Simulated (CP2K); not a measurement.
# C3H5Cl (1-propene, 1-chloro-, (1e)-): Pade/SZV-MOLOPT-SR-GTH (core potential)

What is the vertical singlet–triplet gap of C3H5Cl (1-propene, 1-chloro-, (1e)-) at Pade/SZV-MOLOPT-SR-GTH (core potential)? 

Program for the calculation: CP2K 2026.2.

**Experimental background.**

NIST CCCBDB quotes, for the gas: dipole moment 1.97 D.

How close the calculation comes is told at the end.

## (1) The system as given

C3H5Cl: 9 atoms, total charge 0, spin state singlet. SMILES: `C/C=C/Cl`. Geometry: relaxed at PBE0-D4/def2-TZVP.

Bond lengths: C1–C2 1.489 Å, C2–C3 1.323 Å, C3–Cl4 1.723 Å, C1–H5 1.094 Å, C1–H6 1.091 Å, C1–H7 1.094 Å, C2–H8 1.086 Å, C3–H9 1.083 Å. Some angles: C1–C2–C3 123.3°, C2–C3–Cl4 123.4°, C1–C2–H8 117.8°, C3–C2–H8 118.8°, C2–C1–H5 110.9°, C2–C1–H6 111.7°, C2–C1–H7 110.9°, C2–C3–H9 123.5°, Cl4–C3–H9 113.2°, H5–C1–H6 108.2°.

## (2) The energy at Pade/SZV-MOLOPT-SR-GTH (core potential)

File calc.inp:

```
&GLOBAL
 PROJECT_NAME calc
 RUN_TYPE ENERGY
 PRINT_LEVEL MEDIUM
&END GLOBAL

&FORCE_EVAL
 METHOD QS
 &DFT
  BASIS_SET_FILE_NAME BASIS_MOLOPT
  POTENTIAL_FILE_NAME GTH_POTENTIALS
  CHARGE 0
  MULTIPLICITY 1
  &QS
   METHOD GPW
   EPS_DEFAULT 1.0E-10
  &END QS
  &MGRID
   CUTOFF 400
   REL_CUTOFF 50
   NGRIDS 4
  &END MGRID
  &POISSON
   PERIODIC NONE
   POISSON_SOLVER MULTIPOLE
  &END POISSON
  &SCF
   SCF_GUESS ATOMIC
   EPS_SCF 1.0E-06
   MAX_SCF 80
   ADDED_MOS 5
   &DIAGONALIZATION
    ALGORITHM STANDARD
   &END DIAGONALIZATION
   &MIXING
    METHOD BROYDEN_MIXING
    ALPHA 0.3
    NBUFFER 8
   &END MIXING
  &END SCF
  &XC
   &XC_FUNCTIONAL PADE
   &END XC_FUNCTIONAL
  &END XC
  &PRINT
   &MOMENTS
    PERIODIC F
    REFERENCE COM
    MAX_MOMENT 1
   &END MOMENTS
   &MO ON
    ENERGIES T
    OCCUPATION_NUMBERS T
    NDIGITS 6
    &EACH
     QS_SCF 0
    &END EACH
    ADD_LAST NUMERIC
   &END MO
   &HIRSHFELD OFF
   &END HIRSHFELD
  &END PRINT
 &END DFT
 &SUBSYS
  &CELL
   ABC [angstrom] 8.7 11.3 10
   PERIODIC NONE
  &END CELL
  &COORD
   C      0.174030     1.081720    -0.481760
   C      0.079560    -0.394680    -0.311190
   C     -0.271700    -0.974230     0.824660
   Cl    -0.380880    -2.682470     1.023190
   H     -0.499480     1.426620    -1.272190
   H     -0.080490     1.611010     0.438130
   H      1.185800     1.376040    -0.776810
   H      0.312930    -1.019920    -1.168380
   H     -0.519780    -0.424080     1.724330
  &END COORD
  &TOPOLOGY
   &CENTER_COORDINATES
   &END CENTER_COORDINATES
  &END TOPOLOGY
  &KIND C
   BASIS_SET SZV-MOLOPT-SR-GTH-q4
   POTENTIAL GTH-PADE-q4
  &END KIND
  &KIND Cl
   BASIS_SET SZV-MOLOPT-SR-GTH-q7
   POTENTIAL GTH-PADE-q7
  &END KIND
  &KIND H
   BASIS_SET SZV-MOLOPT-SR-GTH-q1
   POTENTIAL GTH-PADE-q1
  &END KIND
 &END SUBSYS
&END FORCE_EVAL
```

On the command line:

```sh
$ OMP_NUM_THREADS=1 cp2k.psmp calc.inp > calc.out
```

The program printed, shortened:

```text
CP2K| version string:                                       CP2K version 2026.2
[...]
 GLOBAL| Method name                                                        CP2K
[...]
 GLOBAL| Run type                                                         ENERGY
[...]
 DFT| Spin restricted Kohn-Sham (RKS) calculation                            RKS
 DFT| Multiplicity                                                             1
[...]
 DFT| Charge                                                                   0
[...]
 FUNCTIONAL| PADE:
 QS| Method:                                                                 GPW
[...]
 QS| Density cutoff [a.u.]:                                                200.0
[...]
 QS| Relative density cutoff [a.u.]:                                        25.0
[...]
                             - Atoms:                                          9
[...]
                             - Spherical basis functions:                     21
[...]
 Number of electrons:                                                         24
[...]
     1 NoMix/Diag. 0.30E+00    0.3     1.35152800       -33.7438803154 -3.37E+01
[...]
    19 Broy./Diag. 0.30E+00    0.6     0.00000032       -34.8610671323  3.59E-06
  *** SCF run converged in    19 steps ***
[...]
  Overlap energy of the core charge distribution:               0.00000562203217
  Self energy of the core charge distribution:                -79.58313308378116
  Core Hamiltonian energy:                                     23.05800261044453
  Hartree energy:                                              31.46679897229501
  Exchange-correlation energy:                                 -9.80274125325487
  Total energy:                                               -34.86106713226432
[...]
                     Mulliken Population Analysis
 #  Atom  Element  Kind  Atomic population                           Net charge
       1     C        1          4.356336                             -0.356336
       2     C        1          4.101673                             -0.101673
       3     C        1          4.119492                             -0.119492
       4     Cl       2          7.099766                             -0.099766
       5     H        3          0.862521                              0.137479
       6     H        3          0.869799                              0.130201
       7     H        3          0.862257                              0.137743
       8     H        3          0.868562                              0.131438
       9     H        3          0.859594                              0.140406
 # Total charge                             24.000000                 -0.000000
[...]
  Dipole moment [Debye]
    X=  0.2572731E+00 Y=  0.2263629E+01 Z= -0.6403630E+00  Total=      2.3664895
 ENERGY| Total FORCE_EVAL ( QS ) energy [hartree]            -34.861067132264324
[...]
```

It took 12 s on 1 thread of Intel Xeon 6975P-C (Granite Rapids), shared host; peak memory 1.3 GiB.

## (3) The triplet

File qs.inp:

```
&global
 project_name qs
 run_type ENERGY
 print_level MEDIUM
&end global

&force_eval
 method QUICKSTEP
 &dft
  basis_set_file_name BASIS_MOLOPT
  potential_file_name GTH_POTENTIALS
  charge 0
  multiplicity 3
  uks T
  &qs
   method GPW
   eps_default 1.0E-10
  &end qs
  # plane-wave cutoff in Ry
  &mgrid
   cutoff 400
   rel_cutoff 50
   ngrids 4
  &end mgrid
  &poisson
   periodic NONE
   poisson_solver MULTIPOLE
  &end poisson
  # self-consistent field
  &scf
   scf_guess ATOMIC
   eps_scf 1.0E-06
   max_scf 30
   &ot ON
    minimizer DIIS
    preconditioner FULL_ALL
   &end ot
   &outer_scf
    eps_scf 1.0E-06
    max_scf 8
   &end outer_scf
  &end scf
  &xc
   &xc_functional PADE
   &end xc_functional
  &end xc
  # extra output
  &print
   &moments
    periodic F
    reference COM
    max_moment 1
   &end moments
   &mo_cubes
    nlumo 3
    nhomo -1
    write_cube F
   &end mo_cubes
   &hirshfeld OFF
   &end hirshfeld
  &end print
 &end dft
 &subsys
  &cell
   abc [angstrom] 8.7 11.3 10
   periodic NONE
  &end cell
  &coord
   C      0.174030     1.081720    -0.481760
   C      0.079560    -0.394680    -0.311190
   C     -0.271700    -0.974230     0.824660
   Cl    -0.380880    -2.682470     1.023190
   H     -0.499480     1.426620    -1.272190
   H     -0.080490     1.611010     0.438130
   H      1.185800     1.376040    -0.776810
   H      0.312930    -1.019920    -1.168380
   H     -0.519780    -0.424080     1.724330
  &end coord
  &topology
   &center_coordinates
   &end center_coordinates
  &end topology
  &kind C
   basis_set SZV-MOLOPT-SR-GTH-q4
   potential GTH-PADE-q4
  &end kind
  &kind Cl
   basis_set SZV-MOLOPT-SR-GTH-q7
   potential GTH-PADE-q7
  &end kind
  &kind H
   basis_set SZV-MOLOPT-SR-GTH-q1
   potential GTH-PADE-q1
  &end kind
 &end subsys
&end force_eval
```

On the command line:

```sh
$ OMP_NUM_THREADS=1 cp2k.psmp -i qs.inp -o qs.out
```

The program printed, shortened:

```text
CP2K| version string:                                       CP2K version 2026.2
[...]
 GLOBAL| Method name                                                        CP2K
[...]
 GLOBAL| Run type                                                         ENERGY
[...]
 DFT| Spin unrestricted (spin-polarized) Kohn-Sham calculation               UKS
 DFT| Multiplicity                                                             3
[...]
 DFT| Charge                                                                   0
[...]
 FUNCTIONAL| PADE:
 QS| Method:                                                                 GPW
[...]
 QS| Density cutoff [a.u.]:                                                200.0
[...]
 QS| Relative density cutoff [a.u.]:                                        25.0
[...]
                             - Atoms:                                          9
[...]
                             - Spherical basis functions:                     21
[...]
 Number of electrons:                                                         13
[...]
     1 OT DIIS     0.15E+00    0.6     0.13923151       -33.2100476508 -3.32E+01
[...]
    27 OT DIIS     0.15E+00    0.7     0.00000070       -34.6694628370 -1.53E-10
  *** SCF run converged in    27 steps ***
[...]
  Overlap energy of the core charge distribution:               0.00000562203217
  Self energy of the core charge distribution:                -79.58313308378116
  Core Hamiltonian energy:                                     23.52028556624691
  Hartree energy:                                              31.26753901666903
  Exchange-correlation energy:                                 -9.87415995817893
  Total energy:                                               -34.66946283701198
[...]
  Dipole moment [Debye]
    X=  0.1447943E+00 Y=  0.1612411E+01 Z= -0.3234666E+00  Total=      1.6508988
[...]
 HOMO - LUMO gap [eV] :    2.647496
 ENERGY| Total FORCE_EVAL ( QS ) energy [hartree]            -34.669462837011977
[...]
```

Wall time 22 s (1 thread of Intel Xeon 6975P-C (Granite Rapids), shared host); peak memory 0.82 GiB.

## (4) Outcome

Level: Pade/SZV-MOLOPT-SR-GTH (core potential).

| quantity | value |
| --- | --- |
| singlet: total energy | -34.86107 Eh |
| singlet: dipole moment | 2.37 D |
| singlet: HOMO energy | -5.32 eV |
| singlet: LUMO energy | 0.69 eV |
| singlet: HOMO–LUMO gap | 6.01 eV |
| triplet: total energy | -34.66946 Eh |
| triplet: dipole moment | 1.65 D |
| triplet: HOMO energy (highest over α and β) | 0.14 eV |
| triplet: ⟨S²⟩ | 2.004 |
| vertical energy of the triplet above the singlet | 5.214 eV |

At this shape the triplet lies 5.21 eV (503 kJ/mol) above the singlet. At Pade/SZV-MOLOPT-SR-GTH: The measured dipole moment is 1.97 D (NIST CCCBDB); the computed value is 0.40 D (20 %) too high.
